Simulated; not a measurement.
Property card for YN

YN:
```
YN
1.0
    0.00000     2.45300     2.45300
    2.45300     0.00000     2.45300
    2.45300     2.45300     0.00000
N Y
1 1
Direct
  0.00000   0.00000   0.00000
  0.50000   0.50000   0.50000
```

Space group Fm-3m (No. 225), rock salt; conventional cell a = b = c = 4.906 Å, α = β = γ = 90.00°.

Method: plane-wave PAW PBE. Structure relaxed to zero pressure with the same functional. Other levels are named where they apply.

### Cell and energy

```
Quantity                                                       Value
-----------------------------------------------------  -------------
Volume per atom                                             14.76 Å³
Density                                                   5.79 g/cm³
Formation energy from the elements (no fitted shifts)  -1.69 eV/atom
```

### Electronic structure

```
Property                                                                                                                  Result
---------------------------------------------------------------------  ---------------------------------------------------------
Band gap                                                                                                      0.21 eV (indirect)
Valence-band maximum                                                                                                        at Γ
Conduction-band minimum                                                                              at X (3 equivalent valleys)
Smallest direct gap on the standard path                                                                                 0.61 eV
Electron effective mass                                                                    0.11, 0.11, 1.3 mₑ (principal values)
Electron effective mass with spin–orbit coupling                                           0.11, 0.11, 1.3 mₑ (principal values)
Hole effective mass, band 1 of 3 at the edge                             1.0 along [100], 1.0 along [110], 0.49 along [111] (mₑ)
Hole effective mass, band 2 of 3 at the edge                            1.0 along [100], 0.39 along [110], 0.49 along [111] (mₑ)
Hole effective mass, band 3 of 3 at the edge                           0.17 along [100], 0.22 along [110], 0.25 along [111] (mₑ)
Hole effective mass with spin–orbit coupling, band 1 of 2 at the edge   1.0 along [100], 0.60 along [110], 0.49 along [111] (mₑ)
Hole effective mass with spin–orbit coupling, band 2 of 2 at the edge  0.23 along [100], 0.27 along [110], 0.30 along [111] (mₑ)
HSE06 gap on the PBE cell                                                                                                1.11 eV
Gap with spin–orbit coupling                                                                                             0.19 eV
Z2 indices of the occupied bands with spin–orbit coupling                                                                0;(000)
```

### Mechanics

```
Quantity                              Value
----------------------------------  -------
Bulk modulus (Birch–Murnaghan fit)  159 GPa
Pressure derivative B′                  4.2
```

### Charges

```
Property                    Value
-------------  ------------------
Bader charges  N -1.89, Y +1.89 e
```

Measured values beside these (the calculation is for a static lattice, so differences also hold thermal and zero-point effects unless the basis says static lattice):

| quantity | measured | PBE | basis and source |
|---|---|---|---|
| a (Å) | 4.877 | 4.906 | temperature not stated; as given in G. Soto, M.G. Moreno-Armenta, A. Reyes-Serrato, Computational Materials Science (2007), arXiv:cond-mat/0703568 |
| ΔH_f (eV/atom) | -1.55 | -1.69 | room temperature; 298 K; as given in Rico Friedrich, Stefano Curtarolo, The Journal of Chemical Physics (2024), arXiv:2310.18187 |

The cell was relaxed with PBE under the symmetry of its start. The run is not spin-polarised. The references are the lowest solids computed at this level, not always the standard phases (solids in place of the gases). Scalar-relativistic: spin–orbit coupling is off unless named, which matters more the heavier the elements.

Potentials: the later of the program's two PAW sets.
